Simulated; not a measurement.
Rock-salt CaTe, treated with r²SCAN (plane waves, PAW).

Numerical settings: plane-wave cutoff 560 eV, 10×10×10 k mesh, Fermi–Dirac smearing 0.01 eV, scalar-relativistic PAW data made under PBE.

Energies at three volumes about the minimum:

```json
[
 {"V (Å³/atom)": "31.812", "E − E_lowest (meV/atom)": "1.69"},
 {"V (Å³/atom)": "32.461", "E − E_lowest (meV/atom)": "0.00"},
 {"V (Å³/atom)": "33.110", "E − E_lowest (meV/atom)": "1.56"}
]
```

### Question
Fit a parabola by hand: where is the minimum, what lattice constant follows, and what is the bulk modulus?

### Answer
Slopes: (0.00 − 1.69)/(32.461 − 31.812) = -2.604 and (1.56 − 0.00)/(33.110 − 32.461) = 2.404 meV/Å³. Curvature E″ = 2 × (2.404 − (-2.604))/(33.110 − 31.812) = 7.716 meV/Å⁶. From the middle of the first interval, the slope vanishes at V0 = 32.1365 − (-2.604)/7.716 = 32.474 Å³/atom. B = V0 E″ = 32.474 × 7.716 meV/Å³ × 0.1602 GPa per meV/Å³ = 40.1 GPa. With 8 atoms in the cube, a = (8 × 32.474)^(1/3) = 6.381 Å. The full Birch–Murnaghan fit to all volumes gives V0 = 32.463 Å³/atom and B0 = 40.0 GPa.

Measured, for comparison: bulk modulus 41.8 GPa (temperature not stated, no zero-point or thermal correction; as tabulated in Roshan et al. (2021), arXiv:2110.13857); lattice constant a 6.348 Å (room temperature, no zero-point or thermal correction; as tabulated in Lucero et al. (2012), arXiv:1111.4515). Computed (rounded) less measured: bulk modulus -4 %.

The program is a code for electronic structure.
